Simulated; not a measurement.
We consider chalcopyrite AgAlS2, described by PBE (plane waves, PAW).

Settings: plane-wave cutoff 520 eV, 8×8×8 k mesh, Fermi–Dirac smearing 0.01 eV, no spin polarisation, scalar-relativistic PAW data made under PBE.

Cell (relaxed at this level):

```cif
data_Ag2Al2S4
_chemical_formula_sum 'Al2 Ag2 S4'
_space_group_name_H-M_alt 'P 1'
_space_group_IT_number 1
_cell_length_a 6.64074
_cell_length_b 6.64074
_cell_length_c 6.64074
_cell_angle_alpha 128.767
_cell_angle_beta 128.767
_cell_angle_gamma 75.386
loop_
_space_group_symop_operation_xyz
  'x, y, z'
loop_
_atom_site_label
_atom_site_type_symbol
_atom_site_fract_x
_atom_site_fract_y
_atom_site_fract_z
_atom_site_occupancy
Al1 Al 0.50000 0.50000 0.00000 1
Al2 Al 0.25000 0.75000 0.50000 1
Ag1 Ag 0.00000 0.00000 0.00000 1
Ag2 Ag 0.75000 0.25000 0.50000 1
S1 S 0.87500 0.83145 0.45645 1
S2 S 0.16855 0.62500 0.04355 1
S3 S 0.37500 0.41855 0.54355 1
S4 S 0.58145 0.12500 0.95645 1
```

Problem. Estimate the bulk modulus B0, band gap and pressure derivative B′ of the bulk modulus that the calculation returns.

Solution. 
* **bulk modulus B0**: 63.6 GPa
* **band gap**: 1.87 eV
* **pressure derivative B′ of the bulk modulus**: 4.8

Measured, for comparison: band gap 3.6 eV (temperature not stated, no zero-point or thermal correction, direct or pseudo-direct at Γ; as tabulated in Ghosh et al. (2024), arXiv:2401.16805).

Note: the bulk modulus comes from volumes at which shape and atoms were relaxed.

Spin–orbit coupling is not included.

Cost on a shared machine: very roughly 15 core-minutes.

The program is a code for electronic structure.
